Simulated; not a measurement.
# AlBH2 (triplet): PBE, r2SCAN, PBE0, B3LYP, wB97M-V, B2PLYP over vertical spin and charge gaps, 6-31G, part 2 of 3

Gaussian basis; 6-31G, all electrons in the functionals, frozen cores in the correlation of double hybrids and RPA. Earlier steps stand in the parts before.

### 14 PBE0, charge 0, quintet

The input, in.yaml:

```yaml
crystal:
  periodic: [false, false, false]
  atoms:
    - {symbol: B, position_ang: [0.000000, 0.000000, 1.551119]}
    - {symbol: Al, position_ang: [0.000000, 0.000000, -0.528209]}
    - {symbol: H, position_ang: [0.000000, -1.411327, -1.248716]}
    - {symbol: H, position_ang: [0.000000, 1.411327, -1.248716]}
basis:
  gaussian: {orbitals: 6-31G}
magnetization: {spin_polarized: true, initial_magnetization: 4}
hamiltonian: {xc: {name: PBE0}}
output: {orbitals: {seedname: orbitals}}
```

Run with:

```
dft run in.yaml --threads 1 --pin off --events-out ev --progress --plain --max-ram 2393MiB
```

Standard output (excerpt; [...] marks lines left out):

```text
Functional definition: PBE0
  name "PBE0"
  cite "Adamo & Barone, J. Chem. Phys. 110, 6158 (1999) doi:10.1063/1.478522"
  cite "Perdew, Burke & Ernzerhof, Phys. Rev. Lett. 77, 3865 (1996) doi:10.1103/PhysRevLett.77.3865"
  parent pbe
[...]
328 factors; integrals over basis functions are off by at most 1.5e-4 eV
[...]
mean field -7291.51492593 eV, -267.9582311615 hartree, gradient 1.3e-5 eV, S^2 6.002908; 3 other end points of the search recorded, 0 dependent functions left out
reference -7291.51495982 eV, -267.9582324072 hartree; 12, 8 occupied and 14, 18 virtual orbitals, 328 factors
Total energy: -7291.51495982 eV, -267.9582324072 hartree
```

Run time: 2.3 s. Hardware: 1 thread of Intel Xeon Platinum 8488C, shared host.

From the report: ⟨S²⟩ of the determinant 6.003 (pure quintet: 6.00).

From charge 0, triplet: +382.3 kJ/mol.

### 15 PBE0, charge 1, doublet

Changes to in.yaml since step 14:

```diff
@@ -9,3 +9,4 @@
   gaussian: {orbitals: 6-31G}
-magnetization: {spin_polarized: true, initial_magnetization: 4}
+total_charge: 1
+magnetization: {spin_polarized: true, initial_magnetization: 1}
 hamiltonian: {xc: {name: PBE0}}
```

The command is unchanged.

Standard output (excerpt; [...] marks lines left out):

```text
Functional definition: PBE0
  name "PBE0"
  cite "Adamo & Barone, J. Chem. Phys. 110, 6158 (1999) doi:10.1063/1.478522"
  cite "Perdew, Burke & Ernzerhof, Phys. Rev. Lett. 77, 3865 (1996) doi:10.1103/PhysRevLett.77.3865"
  parent pbe
[...]
328 factors; integrals over basis functions are off by at most 1.5e-4 eV
[...]
mean field -7287.23012776 eV, -267.8007677332 hartree, gradient 1.7e-5 eV, S^2 0.752253; 1 other end points of the search recorded, 0 dependent functions left out
reference -7287.23015699 eV, -267.8007688075 hartree; 10, 9 occupied and 16, 17 virtual orbitals, 328 factors
Total energy: -7287.23015699 eV, -267.8007688075 hartree
```

Run time: 0.75 s. Hardware: 1 thread of Intel Xeon Platinum 8488C, shared host.

From the report: ⟨S²⟩ of the determinant 0.752 (pure doublet: 0.75).

From charge 0, triplet: +795.7 kJ/mol.

### 16 PBE0, charge 1, quartet

Changes to in.yaml since step 15:

```diff
@@ -10,3 +10,3 @@
 total_charge: 1
-magnetization: {spin_polarized: true, initial_magnetization: 1}
+magnetization: {spin_polarized: true, initial_magnetization: 3}
 hamiltonian: {xc: {name: PBE0}}
```

Same command.

Standard output (excerpt; [...] marks lines left out):

```text
Functional definition: PBE0
  name "PBE0"
  cite "Adamo & Barone, J. Chem. Phys. 110, 6158 (1999) doi:10.1063/1.478522"
  cite "Perdew, Burke & Ernzerhof, Phys. Rev. Lett. 77, 3865 (1996) doi:10.1103/PhysRevLett.77.3865"
  parent pbe
[...]
328 factors; integrals over basis functions are off by at most 1.5e-4 eV
[...]
mean field -7284.27029629 eV, -267.6919959329 hartree, gradient 1.0e-5 eV, S^2 3.770128; 2 other end points of the search recorded, 0 dependent functions left out
reference -7284.27032906 eV, -267.6919971373 hartree; 11, 8 occupied and 15, 18 virtual orbitals, 328 factors
Total energy: -7284.27032906 eV, -267.6919971373 hartree
```

It took 0.72 s on 1 thread of Intel Xeon Platinum 8488C, shared host.

From the report: ⟨S²⟩ of the determinant 3.770 (pure quartet: 3.75).

From charge 0, triplet: +1081.3 kJ/mol.

### 17 B3LYP, charge 0, triplet

Changes to in.yaml since step 16:

```diff
@@ -9,5 +9,3 @@
   gaussian: {orbitals: 6-31G}
-total_charge: 1
-magnetization: {spin_polarized: true, initial_magnetization: 3}
-hamiltonian: {xc: {name: PBE0}}
-output: {orbitals: {seedname: orbitals}}
+magnetization: {spin_polarized: true, initial_magnetization: 2}
+hamiltonian: {xc: {name: B3LYP}}
```

Same command.

Standard output (excerpt; [...] marks lines left out):

```text
Functional definition: B3LYP
  name "B3LYP"
  cite "Stephens, Devlin, Chabalowski & Frisch, J. Phys. Chem. 98, 11623 (1994) doi:10.1021/j100096a001"
  cite "Becke, Phys. Rev. A 38, 3098 (1988) doi:10.1103/PhysRevA.38.3098"
  cite "Lee, Yang & Parr, Phys. Rev. B 37, 785 (1988) doi:10.1103/PhysRevB.37.785"
  cite "Vosko, Wilk & Nusair, Can. J. Phys. 58, 1200 (1980) doi:10.1139/p80-159"
[...]
328 factors; integrals over basis functions are off by at most 1.5e-4 eV
[...]
mean field -7300.40812038 eV, -268.2850500296 hartree, gradient 2.6e-5 eV, S^2 2.001084; 1 other end points of the search recorded, 0 dependent functions left out
reference -7300.40834991 eV, -268.2850584649 hartree; 11, 9 occupied and 15, 17 virtual orbitals, 328 factors
Total energy: -7300.40834991 eV, -268.2850584649 hartree
```

It took 0.78 s on 1 thread of Intel Xeon Platinum 8488C, shared host.

From the report: ⟨S²⟩ of the determinant 2.001 (pure triplet: 2.00).

### 18 B3LYP, charge 0, singlet

Changes to in.yaml since step 17:

```diff
@@ -9,3 +9,3 @@
   gaussian: {orbitals: 6-31G}
-magnetization: {spin_polarized: true, initial_magnetization: 2}
+magnetization: {spin_polarized: true, initial_magnetization: 0}
 hamiltonian: {xc: {name: B3LYP}}
```

Same command.

Standard output (excerpt; [...] marks lines left out):

```text
Functional definition: B3LYP
  name "B3LYP"
  cite "Stephens, Devlin, Chabalowski & Frisch, J. Phys. Chem. 98, 11623 (1994) doi:10.1021/j100096a001"
  cite "Becke, Phys. Rev. A 38, 3098 (1988) doi:10.1103/PhysRevA.38.3098"
  cite "Lee, Yang & Parr, Phys. Rev. B 37, 785 (1988) doi:10.1103/PhysRevB.37.785"
  cite "Vosko, Wilk & Nusair, Can. J. Phys. 58, 1200 (1980) doi:10.1139/p80-159"
[...]
328 factors; integrals over basis functions are off by at most 1.5e-4 eV
[...]
mean field -7300.20159857 eV, -268.2774604930 hartree, gradient 1.1e-5 eV, S^2 0.904364; 11 other end points of the search recorded, 0 dependent functions left out
reference -7300.20182621 eV, -268.2774688587 hartree; 10, 10 occupied and 16, 16 virtual orbitals, 328 factors
Total energy: -7300.20182621 eV, -268.2774688587 hartree
```

It took 6 s on 1 thread of Intel Xeon Platinum 8488C, shared host.

From the report: ⟨S²⟩ of the determinant 0.904 (pure singlet: 0.00). The determinant is far from a pure spin state, so its energy mixes those of several spin states (harmless only where they are near-degenerate, as at dissociation).

From charge 0, triplet: +19.9 kJ/mol.

### 19 B3LYP, charge 0, quintet

Changes to in.yaml since step 18:

```diff
@@ -9,3 +9,3 @@
   gaussian: {orbitals: 6-31G}
-magnetization: {spin_polarized: true, initial_magnetization: 0}
+magnetization: {spin_polarized: true, initial_magnetization: 4}
 hamiltonian: {xc: {name: B3LYP}}
```

Launched as before.

Standard output (excerpt; [...] marks lines left out):

```text
Functional definition: B3LYP
  name "B3LYP"
  cite "Stephens, Devlin, Chabalowski & Frisch, J. Phys. Chem. 98, 11623 (1994) doi:10.1021/j100096a001"
  cite "Becke, Phys. Rev. A 38, 3098 (1988) doi:10.1103/PhysRevA.38.3098"
  cite "Lee, Yang & Parr, Phys. Rev. B 37, 785 (1988) doi:10.1103/PhysRevB.37.785"
  cite "Vosko, Wilk & Nusair, Can. J. Phys. 58, 1200 (1980) doi:10.1139/p80-159"
[...]
328 factors; integrals over basis functions are off by at most 1.5e-4 eV
[...]
mean field -7296.12701091 eV, -268.1277221584 hartree, gradient 2.3e-5 eV, S^2 6.003483; 3 other end points of the search recorded, 0 dependent functions left out
reference -7296.12723805 eV, -268.1277305055 hartree; 12, 8 occupied and 14, 18 virtual orbitals, 328 factors
Total energy: -7296.12723805 eV, -268.1277305055 hartree
```

Run time: 2.1 s. Hardware: 1 thread of Intel Xeon Platinum 8488C, shared host.

From the report: ⟨S²⟩ of the determinant 6.003 (pure quintet: 6.00).

From charge 0, triplet: +413.1 kJ/mol.

### 20 B3LYP, charge 1, doublet

Changes to in.yaml since step 19:

```diff
@@ -9,3 +9,4 @@
   gaussian: {orbitals: 6-31G}
-magnetization: {spin_polarized: true, initial_magnetization: 4}
+total_charge: 1
+magnetization: {spin_polarized: true, initial_magnetization: 1}
 hamiltonian: {xc: {name: B3LYP}}
```

Launched as before.

Standard output (excerpt; [...] marks lines left out):

```text
Functional definition: B3LYP
  name "B3LYP"
  cite "Stephens, Devlin, Chabalowski & Frisch, J. Phys. Chem. 98, 11623 (1994) doi:10.1021/j100096a001"
  cite "Becke, Phys. Rev. A 38, 3098 (1988) doi:10.1103/PhysRevA.38.3098"
  cite "Lee, Yang & Parr, Phys. Rev. B 37, 785 (1988) doi:10.1103/PhysRevB.37.785"
  cite "Vosko, Wilk & Nusair, Can. J. Phys. 58, 1200 (1980) doi:10.1139/p80-159"
[...]
328 factors; integrals over basis functions are off by at most 1.5e-4 eV
[...]
mean field -7292.25813885 eV, -267.9855437325 hartree, gradient 1.1e-5 eV, S^2 0.751722; 1 other end points of the search recorded, 0 dependent functions left out
reference -7292.25835589 eV, -267.9855517085 hartree; 10, 9 occupied and 16, 17 virtual orbitals, 328 factors
Total energy: -7292.25835589 eV, -267.9855517085 hartree
```

It took 0.75 s on 1 thread of Intel Xeon Platinum 8488C, shared host.

From the report: ⟨S²⟩ of the determinant 0.752 (pure doublet: 0.75).

From charge 0, triplet: +786.4 kJ/mol.

### 21 B3LYP, charge 1, quartet

Changes to in.yaml since step 20:

```diff
@@ -10,3 +10,3 @@
 total_charge: 1
-magnetization: {spin_polarized: true, initial_magnetization: 1}
+magnetization: {spin_polarized: true, initial_magnetization: 3}
 hamiltonian: {xc: {name: B3LYP}}
```

Same command.

Standard output (excerpt; [...] marks lines left out):

```text
Functional definition: B3LYP
  name "B3LYP"
  cite "Stephens, Devlin, Chabalowski & Frisch, J. Phys. Chem. 98, 11623 (1994) doi:10.1021/j100096a001"
  cite "Becke, Phys. Rev. A 38, 3098 (1988) doi:10.1103/PhysRevA.38.3098"
  cite "Lee, Yang & Parr, Phys. Rev. B 37, 785 (1988) doi:10.1103/PhysRevB.37.785"
  cite "Vosko, Wilk & Nusair, Can. J. Phys. 58, 1200 (1980) doi:10.1139/p80-159"
[...]
328 factors; integrals over basis functions are off by at most 1.5e-4 eV
[...]
mean field -7289.17447231 eV, -267.8722210776 hartree, gradient 2.0e-5 eV, S^2 3.767024; 2 other end points of the search recorded, 0 dependent functions left out
reference -7289.17469018 eV, -267.8722290840 hartree; 11, 8 occupied and 15, 18 virtual orbitals, 328 factors
Total energy: -7289.17469018 eV, -267.8722290840 hartree
```

Wall time 0.81 s (1 thread of Intel Xeon Platinum 8488C, shared host).

From the report: ⟨S²⟩ of the determinant 3.767 (pure quartet: 3.75).

From charge 0, triplet: +1083.9 kJ/mol.

### 22 wB97M-V, charge 0, triplet

Changes to in.yaml since step 21:

```diff
@@ -9,4 +9,4 @@
   gaussian: {orbitals: 6-31G}
-total_charge: 1
-magnetization: {spin_polarized: true, initial_magnetization: 3}
-hamiltonian: {xc: {name: B3LYP}}
+magnetization: {spin_polarized: true, initial_magnetization: 2}
+hamiltonian: {xc: {name: wB97M-V}}
+output: {forces: true, orbitals: {seedname: orbitals}}
```

Launched as before.

Standard output:

```text
Functional definition: wB97M-V
  name "wB97M-V"
  cite "Mardirossian & Head-Gordon, J. Chem. Phys. 144, 214110 (2016) doi:10.1063/1.4952647"
  cite "Becke, J. Chem. Phys. 107, 8554 (1997) doi:10.1063/1.475007"
  cite "Vydrov & Van Voorhis, J. Chem. Phys. 133, 244103 (2010) doi:10.1063/1.3521275"
  # Of w^i u^j: cxij and so on, Table III.
  parameter omega = 0.3/bohr
  parameter cx = 0.15
  parameter cx01 = 1.007
  parameter cx10 = 0.259
  parameter css00 = 0.443
  parameter css04 = -1.437
  parameter css10 = -4.535
  parameter css20 = -3.390
  parameter css43 = 4.278
  parameter cos00 = 1.000
  parameter cos10 = 1.358
  parameter cos20 = 2.924
  parameter cos21 = -8.812
  parameter cos60 = -1.390
  parameter cos61 = 9.142
  parameter b = 6.0
  parameter c = 0.01
  gx(w, u) = 1 - cx + cx01*u + cx10*w
  gss(w, u) = css00 + css04*u^4 + css10*w + css20*w^2 + css43*w^4*u^3
  gos(w, u) = cos00 + cos10*w + (cos20 + cos21*u)*w^2 + (cos60 + cos61*u)*w^6
  exchange = spin_sum(e_x_unif_sr(omega)*gx(b97_w, b97_u_x)) + cx*exact_x_sr(omega) + exact_x_lr(omega)
  correlation = spin_sum(e_c_pw_mod_same_spin*gss(b97_w, b97_u_same))
      + integral(e_c_pw_mod_opposite_spin*gos(b97_w_opposite, b97_u_opposite)) + vv10(b, c)
328 factors; integrals over basis functions are off by at most 1.5e-4 eV
134 factors; integrals over basis functions are off by at most 5.1e-6 eV
mean field evaluation 1: about -7297.7762 eV, gradient 6.1e0 eV
mean field evaluation 2: about -7298.3472 eV, gradient 2.8e0 eV
mean field evaluation 4: about -7298.5062 eV, gradient 4.6e-1 eV
mean field evaluation 8: about -7298.5337 eV, gradient 5.7e-2 eV
mean field evaluation 16: about -7298.5339 eV, gradient 3.8e-5 eV
mean field -7298.53388166 eV, -268.2161730271 hartree, gradient 3.8e-5 eV, S^2 2.000718; 1 other end points of the search recorded, 0 dependent functions left out
the calculation of the forces begins
reference -7298.53392672 eV, -268.2161746831 hartree; 11, 9 occupied and 15, 17 virtual orbitals, 328 factors
Total energy: -7298.53392672 eV, -268.2161746831 hartree
Atom 0 at     0.000000     0.000000     1.551119 Å, force     0.000000     0.000000     0.092463 eV/Å
Atom 1 at     0.000000     0.000000    -0.528209 Å, force     0.000000     0.000000    -0.024781 eV/Å
Atom 2 at     0.000000    -1.411327    -1.248716 Å, force    -0.000000    -0.147950    -0.033841 eV/Å
Atom 3 at     0.000000     1.411327    -1.248716 Å, force    -0.000000     0.147950    -0.033841 eV/Å
Dipole moment:     0.000000     0.000000     0.028121 e Å
```

Run time: 3.9 s. Hardware: 1 thread of Intel Xeon Platinum 8488C, shared host.

From the report: ⟨S²⟩ of the determinant 2.001 (pure triplet: 2.00).

### 23 wB97M-V, charge 0, singlet

Changes to in.yaml since step 22:

```diff
@@ -9,3 +9,3 @@
   gaussian: {orbitals: 6-31G}
-magnetization: {spin_polarized: true, initial_magnetization: 2}
+magnetization: {spin_polarized: true, initial_magnetization: 0}
 hamiltonian: {xc: {name: wB97M-V}}
```

Same command.

Standard output:

```text
Functional definition: wB97M-V
  name "wB97M-V"
  cite "Mardirossian & Head-Gordon, J. Chem. Phys. 144, 214110 (2016) doi:10.1063/1.4952647"
  cite "Becke, J. Chem. Phys. 107, 8554 (1997) doi:10.1063/1.475007"
  cite "Vydrov & Van Voorhis, J. Chem. Phys. 133, 244103 (2010) doi:10.1063/1.3521275"
  # Of w^i u^j: cxij and so on, Table III.
  parameter omega = 0.3/bohr
  parameter cx = 0.15
  parameter cx01 = 1.007
  parameter cx10 = 0.259
  parameter css00 = 0.443
  parameter css04 = -1.437
  parameter css10 = -4.535
  parameter css20 = -3.390
  parameter css43 = 4.278
  parameter cos00 = 1.000
  parameter cos10 = 1.358
  parameter cos20 = 2.924
  parameter cos21 = -8.812
  parameter cos60 = -1.390
  parameter cos61 = 9.142
  parameter b = 6.0
  parameter c = 0.01
  gx(w, u) = 1 - cx + cx01*u + cx10*w
  gss(w, u) = css00 + css04*u^4 + css10*w + css20*w^2 + css43*w^4*u^3
  gos(w, u) = cos00 + cos10*w + (cos20 + cos21*u)*w^2 + (cos60 + cos61*u)*w^6
  exchange = spin_sum(e_x_unif_sr(omega)*gx(b97_w, b97_u_x)) + cx*exact_x_sr(omega) + exact_x_lr(omega)
  correlation = spin_sum(e_c_pw_mod_same_spin*gss(b97_w, b97_u_same))
      + integral(e_c_pw_mod_opposite_spin*gos(b97_w_opposite, b97_u_opposite)) + vv10(b, c)
328 factors; integrals over basis functions are off by at most 1.5e-4 eV
134 factors; integrals over basis functions are off by at most 5.1e-6 eV
mean field evaluation 1: about -7297.5781 eV, gradient 5.6e0 eV
mean field evaluation 2: about -7297.9524 eV, gradient 1.5e0 eV
mean field evaluation 4: about -7297.9942 eV, gradient 4.4e-1 eV
mean field evaluation 8: about -7298.0000 eV, gradient 7.7e-3 eV
mean field evaluation 16: about -7298.0660 eV, gradient 4.9e-1 eV
mean field evaluation 32: about -7298.0090 eV, gradient 7.9e-3 eV
mean field evaluation 64: about -7298.0000 eV, gradient 1.4e-2 eV
mean field -7298.21947195 eV, -268.2046186834 hartree, gradient 1.0e-5 eV, S^2 0.778278; 10 other end points of the search recorded, 0 dependent functions left out
the calculation of the forces begins
reference -7298.21951819 eV, -268.2046203825 hartree; 10, 10 occupied and 16, 16 virtual orbitals, 328 factors
Total energy: -7298.21951819 eV, -268.2046203825 hartree
Atom 0 at     0.000000     0.000000     1.551119 Å, force     0.000002     0.000000     1.212378 eV/Å
Atom 1 at     0.000000     0.000000    -0.528209 Å, force    -0.000006     0.000000    -0.806124 eV/Å
Atom 2 at     0.000000    -1.411327    -1.248716 Å, force     0.000002    -0.177058    -0.203127 eV/Å
Atom 3 at     0.000000     1.411327    -1.248716 Å, force     0.000002     0.177058    -0.203127 eV/Å
Dipole moment:    -0.000001     0.000000    -0.133648 e Å
```

Run time: 13 s. Hardware: 1 thread of Intel Xeon Platinum 8488C, shared host.

From the report: ⟨S²⟩ of the determinant 0.778 (pure singlet: 0.00). The determinant is far from a pure spin state, so its energy mixes those of several spin states (harmless only where they are near-degenerate, as at dissociation).

From charge 0, triplet: +30.3 kJ/mol.

### 24 wB97M-V, charge 0, quintet

Changes to in.yaml since step 23:

```diff
@@ -9,4 +9,4 @@
   gaussian: {orbitals: 6-31G}
-magnetization: {spin_polarized: true, initial_magnetization: 0}
+magnetization: {spin_polarized: true, initial_magnetization: 4}
 hamiltonian: {xc: {name: wB97M-V}}
-output: {forces: true, orbitals: {seedname: orbitals}}
+output: {orbitals: {seedname: orbitals}}
```

The command is unchanged.

Standard output (excerpt; [...] marks lines left out):

```text
Functional definition: wB97M-V
  name "wB97M-V"
  cite "Mardirossian & Head-Gordon, J. Chem. Phys. 144, 214110 (2016) doi:10.1063/1.4952647"
  cite "Becke, J. Chem. Phys. 107, 8554 (1997) doi:10.1063/1.475007"
  cite "Vydrov & Van Voorhis, J. Chem. Phys. 133, 244103 (2010) doi:10.1063/1.3521275"
  # Of w^i u^j: cxij and so on, Table III.
[...]
  gx(w, u) = 1 - cx + cx01*u + cx10*w
[...]
328 factors; integrals over basis functions are off by at most 1.5e-4 eV
134 factors; integrals over basis functions are off by at most 5.1e-6 eV
[...]
mean field -7294.13448549 eV, -268.0544981997 hartree, gradient 1.6e-5 eV, S^2 6.002740; 2 other end points of the search recorded, 0 dependent functions left out
reference -7294.13453149 eV, -268.0544998901 hartree; 12, 8 occupied and 14, 18 virtual orbitals, 328 factors
Total energy: -7294.13453149 eV, -268.0544998901 hartree
```

Wall time 7.5 s (1 thread of Intel Xeon Platinum 8488C, shared host).

From the report: ⟨S²⟩ of the determinant 6.003 (pure quintet: 6.00).

From charge 0, triplet: +424.5 kJ/mol.

### 25 wB97M-V, charge 1, doublet

Changes to in.yaml since step 24:

```diff
@@ -9,3 +9,4 @@
   gaussian: {orbitals: 6-31G}
-magnetization: {spin_polarized: true, initial_magnetization: 4}
+total_charge: 1
+magnetization: {spin_polarized: true, initial_magnetization: 1}
 hamiltonian: {xc: {name: wB97M-V}}
```

Same command.

Standard output (excerpt; [...] marks lines left out):

```text
Functional definition: wB97M-V
  name "wB97M-V"
  cite "Mardirossian & Head-Gordon, J. Chem. Phys. 144, 214110 (2016) doi:10.1063/1.4952647"
  cite "Becke, J. Chem. Phys. 107, 8554 (1997) doi:10.1063/1.475007"
  cite "Vydrov & Van Voorhis, J. Chem. Phys. 133, 244103 (2010) doi:10.1063/1.3521275"
  # Of w^i u^j: cxij and so on, Table III.
[...]
  gx(w, u) = 1 - cx + cx01*u + cx10*w
[...]
328 factors; integrals over basis functions are off by at most 1.5e-4 eV
134 factors; integrals over basis functions are off by at most 5.1e-6 eV
[...]
mean field -7290.54828838 eV, -267.9227078867 hartree, gradient 6.4e-6 eV, S^2 0.751074; 2 other end points of the search recorded, 0 dependent functions left out
reference -7290.54833508 eV, -267.9227096030 hartree; 10, 9 occupied and 16, 17 virtual orbitals, 328 factors
Total energy: -7290.54833508 eV, -267.9227096030 hartree
```

It took 3 s on 1 thread of Intel Xeon Platinum 8488C, shared host.

From the report: ⟨S²⟩ of the determinant 0.751 (pure doublet: 0.75).

From charge 0, triplet: +770.5 kJ/mol.

### 26 wB97M-V, charge 1, quartet

Changes to in.yaml since step 25:

```diff
@@ -10,3 +10,3 @@
 total_charge: 1
-magnetization: {spin_polarized: true, initial_magnetization: 1}
+magnetization: {spin_polarized: true, initial_magnetization: 3}
 hamiltonian: {xc: {name: wB97M-V}}
```

Launched as before.

Standard output (excerpt; [...] marks lines left out):

```text
Functional definition: wB97M-V
  name "wB97M-V"
  cite "Mardirossian & Head-Gordon, J. Chem. Phys. 144, 214110 (2016) doi:10.1063/1.4952647"
  cite "Becke, J. Chem. Phys. 107, 8554 (1997) doi:10.1063/1.475007"
  cite "Vydrov & Van Voorhis, J. Chem. Phys. 133, 244103 (2010) doi:10.1063/1.3521275"
  # Of w^i u^j: cxij and so on, Table III.
[...]
  gx(w, u) = 1 - cx + cx01*u + cx10*w
[...]
328 factors; integrals over basis functions are off by at most 1.5e-4 eV
134 factors; integrals over basis functions are off by at most 5.1e-6 eV
[...]
mean field -7287.19960008 eV, -267.7996458615 hartree, gradient 1.5e-5 eV, S^2 3.769184; 2 other end points of the search recorded, 0 dependent functions left out
reference -7287.19964112 eV, -267.7996473697 hartree; 11, 8 occupied and 15, 18 virtual orbitals, 328 factors
Total energy: -7287.19964112 eV, -267.7996473697 hartree
```

It took 3.3 s on 1 thread of Intel Xeon Platinum 8488C, shared host.

From the report: ⟨S²⟩ of the determinant 3.769 (pure quartet: 3.75).

From charge 0, triplet: +1093.6 kJ/mol.

[end of part 2 of 3]
